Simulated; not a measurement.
Problem. Ga$_{2}$Se$_{3}$ in space group Cc (No. 9; Pearson symbol mS20) is relaxed with PBE (plane waves, PAW). What lattice parameters of the conventional cell result?

Solution. a = 6.805 Å, b = 11.983 Å, c = 6.767 Å, β = 108.6°.

Problem. Give the free coordinates with the occupied sites.

Solution. In one choice of origin and axes:

| atom | site | symmetry | x | y | z |
|---|---|---|---|---|---|
| Ga | 4a | 1 | 0.4684 | 0.7492 | 0.4949 |
| Ga | 4a | 1 | 0.0009 | 0.5854 | 0.4989 |
| Se | 4a | 1 | 0.3373 | 0.0777 | 0.1133 |
| Se | 4a | 1 | 0.3671 | 0.4138 | 0.1376 |
| Se | 4a | 1 | 0.3561 | 0.7423 | 0.1077 |

Problem. Is it a metal or does it have a gap at this level?

Solution. A gap of 1.04 eV, direct.

Measured, for comparison: gap (eV) 2.05 [compiled measured gap; temperature not stated; as given in Manish Kothakonda, Aaron D. Kaplan, Eric B. Isaacs et al., ACS Materials Au (2022), arXiv:2208.02841] against 1.04 (no spin–orbit coupling). The calculation is for a static lattice.

The workflow started from a Materials Project entry (that database holds measured and hypothetical structures alike); the Crystallography Open Database files this formula in space group No. 9, but the cells were not matched. Whether it is the stable phase at ambient conditions was not checked. The PBE relaxation kept the symmetry of its start; its stability against distortions is not shown here. Scalar-relativistic: spin–orbit coupling is off unless named, which matters more the heavier the elements.

Potentials: the earlier of the program's two PAW sets.
